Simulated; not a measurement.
System: rock-salt SrTe. Method: r²SCAN0 (plane waves, PAW).

Settings: plane-wave cutoff 520 eV, 8×8×8 k mesh, Fermi–Dirac smearing 0.01 eV, scalar-relativistic PAW data made under PBE.

Cell (relaxed at this level):

```cif
data_SrTe
_chemical_formula_sum 'Sr1 Te1'
_space_group_name_H-M_alt 'P 1'
_space_group_IT_number 1
_cell_length_a 4.73228
_cell_length_b 4.73228
_cell_length_c 4.73228
_cell_angle_alpha 60.000
_cell_angle_beta 60.000
_cell_angle_gamma 60.000
loop_
_space_group_symop_operation_xyz
  'x, y, z'
loop_
_atom_site_label
_atom_site_type_symbol
_atom_site_fract_x
_atom_site_fract_y
_atom_site_fract_z
_atom_site_occupancy
Sr1 Sr 0.00000 0.00000 0.00000 1
Te1 Te 0.50000 0.50000 0.50000 1
```

Task: Predict the Γ–Γ gap, smallest direct gap on the k points sampled, band gap and bulk modulus.

Result: 
- Γ–Γ gap = 4.70 eV
- smallest direct gap on the k points sampled = 4.22 eV
- band gap = 3.38 eV (on the SCF k mesh)
- bulk modulus = 35.9 GPa

Measured, for comparison: bulk modulus 39.5 GPa (temperature not stated, not corrected to a static lattice; as tabulated in Roshan et al. (2021), arXiv:2110.13857). Computed (rounded) less measured: bulk modulus -9 %.

Spin–orbit coupling is not included; with these elements it can move the gap by several tenths of an eV or more.

The result took around 14 core-minutes (rough).
